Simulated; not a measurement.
With LDA (plane waves, PAW), Ag$_{2}$O in the cubic phase (Pn-3m; Ag on 4c, O on 2a) relaxes to a = 4.637 Å. Ag has 2 nearest neighbours from 2.01 Å (linear); O has 4 nearest neighbours from 2.01 Å (tetrahedral). Its formation energy from the elements is -0.033 eV/atom, with no fitted shifts.

It is gapped at this level: 0.11 eV (direct). The valence maximum lies at Γ and the conduction minimum at Γ. Electrons at the band edge weigh 0.59 mₑ (isotropic).

The bulk modulus is 103 GPa. The relaxed-ion elastic constants in GPa are C11 = 104, C12 = 103, C44 = -4.1. Without the LO–TO term the highest mode at Γ lies at 599 cm⁻¹.

Measured, for comparison: gap (eV) 1.20 [photoconductivity; temperature not stated; as given in Jiangang He, Cesare Franchini, Journal of Physics Condensed Matter (2017), arXiv:1706.08159] against 0.11 (no spin–orbit coupling); a (Å) 4.745 [0 K or low temperature; 15 K; as given in M. K. Gupta, R. Mittal, S. L. Chaplot et al., Journal of Applied Physics (2014), arXiv:1311.4701] against 4.637; ΔH_f (eV/atom) -0.11 [room temperature; 298 K; as given in arXiv:1811.08952] against -0.03. The calculation is for a static lattice.

The LDA relaxation kept the symmetry of its start. At this level the phase is mechanically unstable. No spin polarisation was allowed. The references are the lowest solids computed at this level, not always the standard phases (solids in place of the gases). Scalar-relativistic: spin–orbit coupling is off unless named, which matters more the heavier the elements.

Potentials: the later of the program's two PAW sets.
